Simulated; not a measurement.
# CH₆N₂O: single points with varied inputs, part 2 of 2

Gaussian basis; the settings change from run to run.

## 7. wB97X/aug-cc-pVTZ

Set apart from the defaults: density fitting with cc-pVTZ-jkfit, the search for lower states set to off.

File in.yaml:

```yaml
crystal:
  periodic: [false, false, false]
  atoms:
    - {symbol: N, position_ang: [-1.217981, 0.344460, -0.191909]}
    - {symbol: C, position_ang: [0.123707, -0.148962, -0.172626]}
    - {symbol: N, position_ang: [0.402354, -0.578773, 1.163584]}
    - {symbol: O, position_ang: [1.137389, 0.803303, -0.458622]}
    - {symbol: H, position_ang: [-1.500789, 0.628827, -1.120000]}
    - {symbol: H, position_ang: [-1.292507, 1.134646, 0.438733]}
    - {symbol: H, position_ang: [0.181610, -0.947696, -0.934149]}
    - {symbol: H, position_ang: [1.345326, -0.933656, 1.238239]}
    - {symbol: H, position_ang: [-0.258362, -1.287350, 1.449342]}
    - {symbol: H, position_ang: [1.162353, 0.934000, -1.409591]}
basis:
  gaussian: {orbitals: aug-cc-pVTZ, fitting: {mean_field: cc-pVTZ-jkfit}}
hamiltonian: {xc: {name: wB97X}}
scf: {lower_state_search: off}
output: {forces: true}
```

Launch:

```sh
$ dft run in.yaml --threads 2 --pin off --events-out ev --progress --plain --max-ram 4352MiB
```

The log of the run (excerpt; [...] marks lines left out):

```text
Functional definition: wB97X
  name "wB97X"
  cite "Chai & Head-Gordon, J. Chem. Phys. 128, 084106 (2008) doi:10.1063/1.2834918"
  cite "Becke, J. Chem. Phys. 107, 8554 (1997) doi:10.1063/1.475007"
[...]
  # The coefficients of nought are those of the uniform gas.
[...]
      + exact_x_lr(omega)
[...]
      + integral(e_c_pw_opposite_spin*poly(b97_u_opposite, 1, cos1, cos2, cos3, cos4))
[...]
496 factors; integrals over basis functions are off by at most 7.0e-1 eV
496 factors; integrals over basis functions are off by at most 1.7e-3 eV
[...]
mean field -6162.81527341 eV, -226.4792839915 hartree, gradient 3.6e-6 eV, S^2 0.000000; 0 other end points of the search recorded, 0 dependent functions left out
[...]
reference -6162.81522976 eV, -226.4792823877 hartree; 17, 17 occupied and 305, 305 virtual orbitals, 496 factors
Total energy: -6162.81522976 eV, -226.4792823877 hartree
[...]
Atom 1 at     0.123707    -0.148962    -0.172626 Å, force    -0.000189    -0.183643    -0.121514 eV/Å
Atom 2 at     0.402354    -0.578773     1.163584 Å, force     0.059094    -0.175711     0.130739 eV/Å
Atom 3 at     1.137389     0.803303    -0.458622 Å, force     0.008683     0.073820    -0.201495 eV/Å
Atom 4 at    -1.500789     0.628827    -1.120000 Å, force    -0.000800    -0.016442     0.060276 eV/Å
Atom 5 at    -1.292507     1.134646     0.438733 Å, force    -0.023175    -0.052584    -0.039361 eV/Å
Atom 6 at     0.181610    -0.947696    -0.934149 Å, force     0.024256     0.074862     0.093276 eV/Å
Atom 7 at     1.345326    -0.933656     1.238239 Å, force    -0.055153     0.018931     0.021800 eV/Å
Atom 8 at    -0.258362    -1.287350     1.449342 Å, force     0.048447     0.041595     0.011812 eV/Å
Atom 9 at     1.162353     0.934000    -1.409591 Å, force     0.034155     0.028002     0.103804 eV/Å
Dipole moment:    -0.044332    -0.172896    -0.420126 e Å
Checks for a lower state left out: stability, starts, cluster_reference, orbital_swaps, neighbouring_geometries, increment
```

Wall time 6.5 s (2 threads of AMD EPYC 9B14, shared host); peak memory 0.8 GiB.

Largest force 0.227 eV/Å, dipole 2.19 D.

## 8. B3LYP/STO-3G

This run has density fitting with def2-universal-jkfit.

in.yaml, as its differences from that of step 7:

```diff
@@ -14,5 +14,4 @@
 basis:
-  gaussian: {orbitals: aug-cc-pVTZ, fitting: {mean_field: cc-pVTZ-jkfit}}
-hamiltonian: {xc: {name: wB97X}}
-scf: {lower_state_search: off}
+  gaussian: {orbitals: STO-3G, fitting: {mean_field: def2-universal-jkfit}}
+hamiltonian: {xc: {name: B3LYP}}
 output: {forces: true}
```

Same command.

The log of the run (excerpt; [...] marks lines left out):

```text
Functional definition: B3LYP
  name "B3LYP"
  cite "Stephens, Devlin, Chabalowski & Frisch, J. Phys. Chem. 98, 11623 (1994) doi:10.1021/j100096a001"
  cite "Becke, Phys. Rev. A 38, 3098 (1988) doi:10.1103/PhysRevA.38.3098"
  cite "Lee, Yang & Parr, Phys. Rev. B 37, 785 (1988) doi:10.1103/PhysRevB.37.785"
  cite "Vosko, Wilk & Nusair, Can. J. Phys. 58, 1200 (1980) doi:10.1139/p80-159"
[...]
414 factors; integrals over basis functions are off by at most 5.1e-3 eV
[...]
mean field -6078.59515726 eV, -223.3842518097 hartree, gradient 5.4e-5 eV, S^2 0.000000; 0 other end points of the search recorded, 0 dependent functions left out
[...]
reference -6078.59533723 eV, -223.3842584234 hartree; 17, 17 occupied and 9, 9 virtual orbitals, 414 factors
Total energy: -6078.59533723 eV, -223.3842584234 hartree
Atom 0 at    -1.217981     0.344460    -0.191909 Å, force    -2.184691    -1.313350     0.757481 eV/Å
Atom 1 at     0.123707    -0.148962    -0.172626 Å, force     0.752592    -0.804483    -1.835941 eV/Å
Atom 2 at     0.402354    -0.578773     1.163584 Å, force    -0.085781     1.533416     1.885581 eV/Å
Atom 3 at     1.137389     0.803303    -0.458622 Å, force     2.108833     1.378123     3.795306 eV/Å
Atom 4 at    -1.500789     0.628827    -1.120000 Å, force    -0.468298     0.662250    -1.733774 eV/Å
Atom 5 at    -1.292507     1.134646     0.438733 Å, force    -0.154140     1.430808     0.994833 eV/Å
Atom 6 at     0.181610    -0.947696    -0.934149 Å, force    -0.187503    -0.850575    -0.748940 eV/Å
Atom 7 at     1.345326    -0.933656     1.238239 Å, force     1.717044    -0.787018     0.096178 eV/Å
Atom 8 at    -0.258362    -1.287350     1.449342 Å, force    -1.153863    -1.388103     0.499705 eV/Å
Atom 9 at     1.162353     0.934000    -1.409591 Å, force    -0.344192     0.138932    -3.710429 eV/Å
Dipole moment:     0.009628    -0.127305    -0.405661 e Å
```

It took 0.4 s on 2 threads of AMD EPYC 9B14, shared host.

Largest force 4.555 eV/Å, dipole 2.04 D.

## 9. SVWN5/6-31G

in.yaml, as its differences from that of step 8:

```diff
@@ -14,4 +14,4 @@
 basis:
-  gaussian: {orbitals: STO-3G, fitting: {mean_field: def2-universal-jkfit}}
-hamiltonian: {xc: {name: B3LYP}}
+  gaussian: {orbitals: 6-31G}
+hamiltonian: {xc: {name: SVWN5}}
 output: {forces: true}
```

Same command.

The log of the run (excerpt; [...] marks lines left out):

```text
Functional definition: SVWN5
  name "SVWN5"
  cite "Dirac, Proc. Camb. Phil. Soc. 26, 376 (1930) doi:10.1017/S0305004100016108"
  cite "Slater, Phys. Rev. 81, 385 (1951) doi:10.1103/PhysRev.81.385"
  cite "Vosko, Wilk & Nusair, Can. J. Phys. 58, 1200 (1980) doi:10.1139/p80-159"
[...]
658 factors; integrals over basis functions are off by at most 2.7e-4 eV
[...]
mean field -6109.81603556 eV, -224.5315979248 hartree, gradient 2.0e-5 eV, S^2 0.000000; 0 other end points of the search recorded, 0 dependent functions left out
[...]
reference -6109.81605529 eV, -224.5315986499 hartree; 17, 17 occupied and 31, 31 virtual orbitals, 658 factors
Total energy: -6109.81605529 eV, -224.5315986499 hartree
Atom 0 at    -1.217981     0.344460    -0.191909 Å, force     0.537752    -0.109958    -0.087051 eV/Å
Atom 1 at     0.123707    -0.148962    -0.172626 Å, force    -0.580429    -0.276147     0.846121 eV/Å
Atom 2 at     0.402354    -0.578773     1.163584 Å, force    -0.122880    -0.043851    -0.644663 eV/Å
Atom 3 at     1.137389     0.803303    -0.458622 Å, force     0.498601     0.345302     1.076879 eV/Å
Atom 4 at    -1.500789     0.628827    -1.120000 Å, force    -0.455086    -0.070446    -0.729180 eV/Å
Atom 5 at    -1.292507     1.134646     0.438733 Å, force    -0.159653     0.358794     0.725090 eV/Å
Atom 6 at     0.181610    -0.947696    -0.934149 Å, force    -0.048382    -0.395057    -0.462706 eV/Å
Atom 7 at     1.345326    -0.933656     1.238239 Å, force     0.809212     0.101299     0.257438 eV/Å
Atom 8 at    -0.258362    -1.287350     1.449342 Å, force    -0.676714    -0.236494     0.423285 eV/Å
Atom 9 at     1.162353     0.934000    -1.409591 Å, force     0.197579     0.326556    -1.405213 eV/Å
Dipole moment:    -0.037933    -0.188430    -0.494091 e Å
```

It took 0.5 s on 2 threads of AMD EPYC 9B14, shared host.

Largest force 1.456 eV/Å, dipole 2.55 D.

## 10. r2SCAN0/x2c-TZVPPall

Set apart from the defaults: a point charge of 0.50 e beside it, high accuracy.

in.yaml, as its differences from that of step 9:

```diff
@@ -14,4 +14,5 @@
 basis:
-  gaussian: {orbitals: 6-31G}
-hamiltonian: {xc: {name: SVWN5}}
+  gaussian: {orbitals: x2c-TZVPPall, point_charges: [{charge: 0.50, position_ang: [5.662, 0.640, -0.360]}]}
+hamiltonian: {xc: {name: r2SCAN0}}
+accuracy: high
 output: {forces: true}
```

Launched as before.

The log of the run (excerpt; [...] marks lines left out):

```text
Functional definition: r2SCAN0
  name "r2SCAN0"
  cite "Bursch, Neugebauer, Ehlert & Grimme, J. Chem. Phys. 156, 134105 (2022) doi:10.1063/5.0086040"
  cite "Furness, Kaplan, Ning, Perdew & Sun, J. Phys. Chem. Lett. 11, 8208 (2020) doi:10.1021/acs.jpclett.0c02405"
  cite "Furness, Kaplan, Ning, Perdew & Sun, J. Phys. Chem. Lett. 11, 9248 (2020) doi:10.1021/acs.jpclett.0c03077"
  parent r2scan
[...]
3774 factors; integrals over basis functions are off by at most 3.7e-9 eV
[...]
mean field -6163.80999339 eV, -226.5158392766 hartree, gradient 9.7e-9 eV, S^2 0.000000; 0 other end points of the search recorded, 0 dependent functions left out
[...]
reference -6163.80999404 eV, -226.5158393004 hartree; 17, 17 occupied and 191, 191 virtual orbitals, 3774 factors
Total energy: -6163.80999404 eV, -226.5158393004 hartree
Relativity: scalar
Atom 0 at    -1.217981     0.344460    -0.191909 Å, force     0.209738     0.200938    -0.064070 eV/Å
Atom 1 at     0.123707    -0.148962    -0.172626 Å, force    -0.288694    -0.199919    -0.010379 eV/Å
Atom 2 at     0.402354    -0.578773     1.163584 Å, force     0.090264    -0.121296    -0.043236 eV/Å
Atom 3 at     1.137389     0.803303    -0.458622 Å, force     0.185679     0.032461    -0.374615 eV/Å
Atom 4 at    -1.500789     0.628827    -1.120000 Å, force     0.053952    -0.064457     0.223144 eV/Å
Atom 5 at    -1.292507     1.134646     0.438733 Å, force    -0.005950    -0.188583    -0.152238 eV/Å
Atom 6 at     0.181610    -0.947696    -0.934149 Å, force     0.010659     0.157603     0.132192 eV/Å
Atom 7 at     1.345326    -0.933656     1.238239 Å, force    -0.272190     0.023707    -0.015744 eV/Å
Atom 8 at    -0.258362    -1.287350     1.449342 Å, force     0.166080     0.166222    -0.062627 eV/Å
Atom 9 at     1.162353     0.934000    -1.409591 Å, force    -0.110317    -0.022785     0.347937 eV/Å
Dipole moment:    -0.126167    -0.172882    -0.401215 e Å
```

Run time: 20 s. Hardware: 2 threads of AMD EPYC 9B14, shared host; peak memory 1.3 GiB.

Largest force 0.419 eV/Å, dipole 2.18 D.

## 11. The runs in one table

| level | charge | multiplicity | geometry | functions | energy (eV) | time |
| --- | --- | --- | --- | --- | --- | --- |
| RPBE/ANO-RCC-VTZP | 0 | 1 | relaxed | 204 | -6168.150 | 4.3 s |
| SPW92/def2-SVP | 1 | 2 | relaxed | 86 | -6098.776 | 2.1 s |
| wB97X-V/cc-pVTZ-DK | 0 | 1 | relaxed, point charge | 204 | -6165.675 | 4.3 s |
| B97M-V/cc-pVTZ | -1 | 2 | shaken | 204 | -6155.483 | 6 s |
| revPBE0/x2c-TZVPPall | 0 | 1 | scaled | 208 | -6156.135 | 8.5 s |
| wB97X/aug-cc-pVTZ | 0 | 1 | relaxed | 322 | -6162.815 | 6.5 s |
| B3LYP/STO-3G | 0 | 1 | relaxed | 26 | -6078.595 | 0.4 s |
| SVWN5/6-31G | 0 | 1 | relaxed | 48 | -6109.816 | 0.5 s |
| r2SCAN0/x2c-TZVPPall | 0 | 1 | relaxed, point charge | 208 | -6163.810 | 20 s |

## 12. What came out

The summary covers parts 1 to 2.

| quantity | value |
| --- | --- |
| runs | 9 |
| quickest | B3LYP/STO-3G, 0.4 s |
| slowest | r2SCAN0/x2c-TZVPPall, 20 s |
| spread of total energies, same state and geometry | 89.6 eV |
| dipole, same state and geometry | 2.04 to 2.55 D |

In words: r2SCAN0/x2c-TZVPPall took 49 times as long as B3LYP/STO-3G. The jobs differ in tasks and options as well as level. The totals spread over 90 eV; they can't be compared across methods or bases. At the PBE0-D4/def2-TZVP geometry and in the same state, runs without warnings or point charges leave forces up to 4.56 eV/Å (B3LYP/STO-3G). At that geometry and state the dipole changes by 25 % between the lowest and highest value.
